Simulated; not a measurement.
**SiH4 (singlet): one geometry, many settings at distance H1–H2 along a hydrogen transfer = 0.693 Å**

Aim: run SiH4 (singlet) at one geometry under a spread of methods and options, and see what each costs and gives.

Program: an electronic-structure code, Gaussian basis. Level of theory: the settings change from run to run. These are calculated values, not measurements.

10 further runs of the same task are left out: 1 for a mislabelled method, 9 that didn't finish.

### 1 What is computed

The geometry derives from fragments relaxed apart (PBE0/def2-TZVP) and kept rigid, so it is no stationary point. A hydrogen atom is moved between rigid fragments.

5 atoms, charge 0, spin multiplicity 1.

Atoms are counted from 1 here; the program's logs count them from 0.

Bond lengths: H1–H2 0.693 Å, Si3–H4 1.526 Å, Si3–H5 1.526 Å. Angles: H4–Si3–H5 91.2°.

### 2 CCSD on RHF/6-31G*

in.yaml

```yaml
crystal:
  periodic: [false, false, false]
  atoms:
    - {symbol: H, position_ang: [-2.418253, 0.054876, 0.000000]}
    - {symbol: H, position_ang: [-1.725253, 0.054876, 0.000000]}
    - {symbol: Si, position_ang: [0.097747, 0.054876, 0.000000]}
    - {symbol: H, position_ang: [0.709927, -0.819409, 1.090012]}
    - {symbol: H, position_ang: [0.709927, -0.819409, -1.090012]}
basis:
  gaussian: {orbitals: "6-31G*"}
magnetization: {spin_polarized: false}
correlation: {method: ccsd, electrons: all, diis_vectors: 12}
accuracy: high
scf: {lower_state_search: off}
```

Started as:

```sh
dft run in.yaml --threads 1 --pin off --events-out ev --progress --plain --max-ram 2393MiB
```

What it wrote (excerpt; [...] marks lines left out):

```text
Functional definition: HF
  name "HF"
  cite "Fock, Z. Phys. 61, 126 (1930) doi:10.1007/BF01340294"
  parent pbe
[...]
535 factors; integrals over basis functions are off by at most 3.5e-9 eV
[...]
mean field -7921.00427541 eV, -291.0915380718 hartree, gradient 1.7e-8 eV, S^2 0.000000; 0 other end points of the search recorded, 0 dependent functions left out
reference -7921.00427541 eV, -291.0915380718 hartree; 9, 9 occupied and 18, 18 virtual orbitals, 535 factors
second order -2.71016028 eV of doubles, -0.00000000 eV of singles
cycle   1  -3.25576820 eV  change   -5.5e-1 eV  update   6.6e-2
[...]
cycle  21  -3.53852004 eV  change  -9.1e-10 eV  update   1.1e-9
Total energy: -7924.54279545 eV, -291.2215762846 hartree
Checks for a lower state left out: stability, starts, cluster_reference, orbital_swaps, neighbouring_geometries, increment
```

It took 0.45 s on 1 thread of Arm Neoverse V1, shared host.

From the report: correlation -3.5385 eV; T1 0.010; largest double amplitude 0.10.

### 3 BCCD(T) on RHF/6-31++G**

Changes to in.yaml since step 2:

```diff
@@ -9,6 +9,4 @@
 basis:
-  gaussian: {orbitals: "6-31G*"}
+  gaussian: {orbitals: "6-31++G**"}
 magnetization: {spin_polarized: false}
-correlation: {method: ccsd, electrons: all, diis_vectors: 12}
-accuracy: high
-scf: {lower_state_search: off}
+correlation: {method: bccd_t, electrons: valence}
```

Launched as before.

What it wrote (excerpt; [...] marks lines left out):

```text
Functional definition: HF
  name "HF"
  cite "Fock, Z. Phys. 61, 126 (1930) doi:10.1007/BF01340294"
  parent pbe
[...]
419 factors; integrals over basis functions are off by at most 1.5e-3 eV
[...]
mean field -7921.23227983 eV, -291.0999170795 hartree, gradient 3.3e-6 eV, S^2 0.000000; 0 other end points of the search recorded, 0 dependent functions left out; unrestricted orbitals would lower it
5 core orbitals not correlated: weight in the atoms' cores, before any rotation towards them, 1.000 or more for the frozen orbitals, at most 0.000 for the correlated occupied ones
reference -7921.23227983 eV, -291.0999170795 hartree; 4, 4 occupied and 38, 38 virtual orbitals, 419 factors
second order -3.12365560 eV of doubles, -0.00000000 eV of singles
cycle   1  -3.72186966 eV  change   -6.0e-1 eV  update   6.4e-2
[...]
cycle  11  -3.98105458 eV  change   -9.8e-7 eV  update   9.0e-6
perturbative correction -0.07895814 eV, -0.0029016580 hartree
Total energy: -7925.29229255 eV, -291.2491197951 hartree
```

Run time: 0.6 s. Hardware: 1 thread of Arm Neoverse V1, shared host.

From the report: correlation -4.0600 eV; largest double amplitude 0.08.

### 4 CISD/STO-3G

Changes to in.yaml since step 3:

```diff
@@ -9,4 +9,4 @@
 basis:
-  gaussian: {orbitals: "6-31++G**"}
-magnetization: {spin_polarized: false}
-correlation: {method: bccd_t, electrons: valence}
+  gaussian: {orbitals: STO-3G}
+correlation: {active_space: {ras: {orbitals: [4, 0, 4], electrons: 8, max_holes: 2, max_particles: 2}, fixed_orbitals: true}}
+scf: {lower_state_search: full}
```

Same command.

What it wrote:

```text
Functional definition: HF
  name "HF"
  cite "Fock, Z. Phys. 61, 126 (1930) doi:10.1007/BF01340294"
  parent pbe
  exchange = exact_x
  correlation = 0
142 factors; integrals over basis functions are off by at most 1.9e-5 eV
mean field evaluation 1: about -7829.7818 eV, gradient 7.7e0 eV
mean field evaluation 2: about -7829.7976 eV, gradient 7.7e0 eV
mean field evaluation 4: about -7830.1151 eV, gradient 3.5e-1 eV
mean field evaluation 8: about -7830.1157 eV, gradient 2.6e-6 eV
mean field -7830.11568200 eV, -287.7514438704 hartree, gradient 2.0e-6 eV, S^2 0.000000; 0 other end points of the search recorded, 0 dependent functions left out
reference -7830.11568200 eV, -287.7514438704 hartree; 9, 9 occupied and 4, 4 virtual orbitals, 142 factors
state -7832.02960519 eV, -287.8217792503 hartree
Total energy: -7832.02960519 eV, -287.8217792503 hartree
```

Wall time 0.06 s (1 thread of Arm Neoverse V1, shared host).

From the report: 193 determinants.

### 5 BCCD on UHF/6-31G

Changes to in.yaml since step 4:

```diff
@@ -9,4 +9,5 @@
 basis:
-  gaussian: {orbitals: STO-3G}
-correlation: {active_space: {ras: {orbitals: [4, 0, 4], electrons: 8, max_holes: 2, max_particles: 2}, fixed_orbitals: true}}
-scf: {lower_state_search: full}
+  gaussian: {orbitals: 6-31G}
+magnetization: {spin_polarized: true, initial_magnetization: 0}
+correlation: {method: bccd, electrons: all}
+accuracy: high
```

Launched as before.

What it wrote (excerpt; [...] marks lines left out):

```text
Functional definition: HF
  name "HF"
  cite "Fock, Z. Phys. 61, 126 (1930) doi:10.1007/BF01340294"
  parent pbe
[...]
465 factors; integrals over basis functions are off by at most 3.4e-9 eV
[...]
mean field -7920.23205653 eV, -291.0631595513 hartree, gradient 7.3e-8 eV, S^2 0.251432; 5 other end points of the search recorded, 0 dependent functions left out
determinant -7920.23205653 eV, -291.0631595513 hartree, with singles and doubles -7922.75336588 eV, -291.1558159611 hartree
determinant -7918.68504390 eV, -291.0063078859 hartree, with singles and doubles -7921.26831295 eV, -291.1012412724 hartree
reference -7920.23205653 eV, -291.0631595513 hartree; 9, 9 occupied and 12, 12 virtual orbitals, 465 factors
second order -1.76255836 eV of doubles, -0.00000000 eV of singles
cycle   1  -2.56141953 eV  change   -4.0e-2 eV  update   2.1e-2
[...]
cycle  25  -2.53864377 eV  change   -1.1e-9 eV  update   1.2e-9
Total energy: -7922.77070029 eV, -291.1564529889 hartree
```

It took 1.4 s on 1 thread of Arm Neoverse V1, shared host.

From the report: ⟨S²⟩ of the determinant 0.251 (pure singlet: 0.00); correlation -2.5386 eV; largest double amplitude 0.11.

### 6 CCSD/6-31G

Changes to in.yaml since step 5:

```diff
@@ -11,3 +11,5 @@
 magnetization: {spin_polarized: true, initial_magnetization: 0}
-correlation: {method: bccd, electrons: all}
-accuracy: high
+hamiltonian: {xc: {name: PBE0}}
+correlation: {method: ccsd, electrons: all}
+scf: {omitted_lower_state_checks: [cluster_reference]}
+output: {forces: true}
```

Launched as before.

What it wrote (excerpt; [...] marks lines left out):

```text
Functional definition: PBE0
  name "PBE0"
  cite "Adamo & Barone, J. Chem. Phys. 110, 6158 (1999) doi:10.1063/1.478522"
  cite "Perdew, Burke & Ernzerhof, Phys. Rev. Lett. 77, 3865 (1996) doi:10.1103/PhysRevLett.77.3865"
  parent pbe
[...]
268 factors; integrals over basis functions are off by at most 9.9e-4 eV
[...]
mean field -7934.32565480 eV, -291.5810897347 hartree, gradient 3.9e-6 eV, S^2 0.000000; 2 other end points of the search recorded, 0 dependent functions left out
reference -7920.02282883 eV, -291.0554705752 hartree; 9, 9 occupied and 12, 12 virtual orbitals, 268 factors
second order -1.95333044 eV of doubles, -0.14283546 eV of singles
cycle   1  -2.52027689 eV  change   -4.3e-1 eV  update   5.9e-2
[...]
cycle  15  -2.74672090 eV  change   -2.6e-8 eV  update   2.9e-8
[...]
Total energy: -7922.76954973 eV, -291.1564107065 hartree
Atom 0 at    -2.418253     0.054876     0.000000 Å, force    -3.261915    -0.461803    -0.000000 eV/Å
Atom 1 at    -1.725253     0.054876     0.000000 Å, force     1.371018     0.077993     0.000000 eV/Å
Atom 2 at     0.097747     0.054876     0.000000 Å, force     2.211872     1.591115    -0.000000 eV/Å
Atom 3 at     0.709927    -0.819409     1.090012 Å, force    -0.160488    -0.603653     0.630295 eV/Å
Atom 4 at     0.709927    -0.819409    -1.090012 Å, force    -0.160488    -0.603653    -0.630295 eV/Å
Dipole moment:    -0.169883    -0.145335     0.000000 e Å
Checks for a lower state left out: cluster_reference
```

Run time: 2 s. Hardware: 1 thread of Arm Neoverse V1, shared host.

From the report: ⟨S²⟩ of the determinant 0.000 (pure singlet: 0.00); correlation -2.7467 eV; T1 0.011; largest double amplitude 0.11. The orbitals are Kohn-Sham ones, so correlation energy and T1 don't compare with those on Hartree-Fock orbitals.

### 7 MRCISD+Q(relaxed)(2,4)/6-31G

Changes to in.yaml since step 6:

```diff
@@ -10,6 +10,2 @@
   gaussian: {orbitals: 6-31G}
-magnetization: {spin_polarized: true, initial_magnetization: 0}
-hamiltonian: {xc: {name: PBE0}}
-correlation: {method: ccsd, electrons: all}
-scf: {omitted_lower_state_checks: [cluster_reference]}
-output: {forces: true}
+correlation: {method: fic_mrcisd_q_relaxed, electrons: all, active_space: {window: {electrons: 2, orbitals: 4}, states: [{multiplicity: 1, weights: [1, 1, 1, 1]}, {multiplicity: 3, weights: [1]}]}}
```

Same command.

What it wrote (excerpt; [...] marks lines left out):

```text
Functional definition: HF
  name "HF"
  cite "Fock, Z. Phys. 61, 126 (1930) doi:10.1007/BF01340294"
  parent pbe
[...]
451 factors; integrals over basis functions are off by at most 1.3e-7 eV
[...]
mean field -7920.20027207 eV, -291.0619914941 hartree, gradient 1.3e-6 eV, S^2 0.000000; 0 other end points of the search recorded, 0 dependent functions left out; unrestricted orbitals would lower it
reference -7920.20027207 eV, -291.0619914941 hartree; 9, 9 occupied and 12, 12 virtual orbitals, 451 factors
state -7920.32165442 eV, -291.0664522130 hartree
state -7917.74937194 eV, -290.9719225753 hartree
state -7914.46992024 eV, -290.8514049485 hartree
state -7913.02266817 eV, -290.7982194160 hartree
contracted CI cycle   1: correlation 0.00000000 eV, 0.0000000000 hartree, residual 1.13e1 eV
contracted CI cycle   2: correlation -2.26377876 eV, -0.0831923351 hartree, residual 2.14e0 eV
[...]
state -7913.02266817 eV, -290.7982194160 hartree; corrected -7916.36849884 eV, -290.9211764252 hartree
state -7919.38124209 eV, -291.0318926973 hartree
contracted CI cycle   1: correlation 0.00000000 eV, 0.0000000000 hartree, residual 1.12e1 eV
contracted CI cycle   2: correlation -2.21310558 eV, -0.0813301298 hartree, residual 2.27e0 eV
contracted CI cycle   3: correlation -2.30295030 eV, -0.0846318624 hartree, residual 6.94e-1 eV
contracted CI cycle   4: correlation -2.30978879 eV, -0.0848831724 hartree, residual 1.75e-1 eV
contracted CI cycle   5: correlation -2.31030277 eV, -0.0849020608 hartree, residual 4.27e-2 eV
contracted CI cycle   6: correlation -2.31034165 eV, -0.0849034898 hartree, residual 1.30e-2 eV
contracted CI cycle   7: correlation -2.31034557 eV, -0.0849036338 hartree, residual 5.33e-3 eV
contracted CI cycle   8: correlation -2.31034610 eV, -0.0849036533 hartree, residual 1.53e-3 eV
state -7919.38124209 eV, -291.0318926973 hartree; corrected -7921.83958296 eV, -291.1222350581 hartree
Total energy: -7919.77917715 eV, -291.0465165413 hartree
```

Run time: 2.1 s. Hardware: 1 thread of Arm Neoverse V1, shared host.

From the report: 10 determinants; active occupations (of the averaged states) 1.01, 0.77, 0.20, 0.01.

### 8 CCSD(T)/6-31G

Changes to in.yaml since step 7:

```diff
@@ -10,2 +10,4 @@
   gaussian: {orbitals: 6-31G}
-correlation: {method: fic_mrcisd_q_relaxed, electrons: all, active_space: {window: {electrons: 2, orbitals: 4}, states: [{multiplicity: 1, weights: [1, 1, 1, 1]}, {multiplicity: 3, weights: [1]}]}}
+magnetization: {spin_polarized: true, initial_magnetization: 0}
+hamiltonian: {xc: {name: r2SCAN}}
+correlation: {method: ccsd_t, electrons: outside_noble_gas}
```

Same command.

What it wrote (excerpt; [...] marks lines left out):

```text
Functional definition: r2SCAN
  name "r2SCAN"
  cite "Furness, Kaplan, Ning, Perdew & Sun, J. Phys. Chem. Lett. 11, 8208 (2020) doi:10.1021/acs.jpclett.0c02405"
  cite "Furness, Kaplan, Ning, Perdew & Sun, J. Phys. Chem. Lett. 11, 9248 (2020) doi:10.1021/acs.jpclett.0c03077"
  parent r2scan
[...]
268 factors; integrals over basis functions are off by at most 9.9e-4 eV
[...]
mean field -7936.96955918 eV, -291.6782514286 hartree, gradient 9.4e-7 eV, S^2 0.064961; 3 other end points of the search recorded, 0 dependent functions left out
5 core orbitals not correlated: weight in the atoms' cores, before any rotation towards them, 1.000 or more for the frozen orbitals, at most 0.000 for the correlated occupied ones
reference -7919.99374380 eV, -291.0544017201 hartree; 4, 4 occupied and 12, 12 virtual orbitals, 268 factors
second order -1.82779249 eV of doubles, -0.14485781 eV of singles
cycle   1  -2.40311665 eV  change   -4.3e-1 eV  update   5.8e-2
[...]
cycle  13  -2.65047178 eV  change    9.6e-6 eV  update   9.1e-6
perturbative correction -0.02791498 eV, -0.0010258568 hartree
Total energy: -7922.67213057 eV, -291.1528306183 hartree
```

It took 3.8 s on 1 thread of Arm Neoverse V1, shared host.

From the report: ⟨S²⟩ of the determinant 0.065 (pure singlet: 0.00); correlation -2.6784 eV; T1 0.042; largest double amplitude 0.11. The orbitals are Kohn-Sham ones, so correlation energy and T1 don't compare with those on Hartree-Fock orbitals.

### 9 All runs side by side

Where basis and cores are those of an earlier FCI/6-31G run (-7922.7139 eV), and the state is the same kind, the miss against it is given.

```csv
level,correlated,functions,energy (eV),from FCI (meV),time
CCSD on RHF/6-31G*,all,27,-7924.5428,,0.45 s
BCCD(T) on RHF/6-31++G**,valence,47,-7925.2923,,0.6 s
CISD/STO-3G,valence,13,-7832.0296,,0.06 s
BCCD on UHF/6-31G,all,21,-7922.7707,,1.4 s
CCSD/6-31G (on PBE0 orbitals),all,21,-7922.7695,,2 s
"MRCISD+Q(relaxed)(2,4)/6-31G (mean of several states)",all,21,-7919.7792,,2.1 s
CCSD(T)/6-31G (on r2SCAN orbitals),outside noble gas,21,-7922.6721,41.8,3.8 s
```

### 10 Summary of results

| quantity | value |
| --- | --- |
| runs | 7 |
| quickest | CISD/STO-3G, 0.06 s |
| slowest | CCSD(T)/6-31G (on r2SCAN orbitals), 3.8 s |

In words: Total energies in different bases, with other cores or another treatment of relativity can't be set against each other. CCSD(T)/6-31G (on r2SCAN orbitals) took 63 times as long as CISD/STO-3G; the jobs differ in more than the method. Cores frozen from Kohn-Sham orbitals shift the total energy.
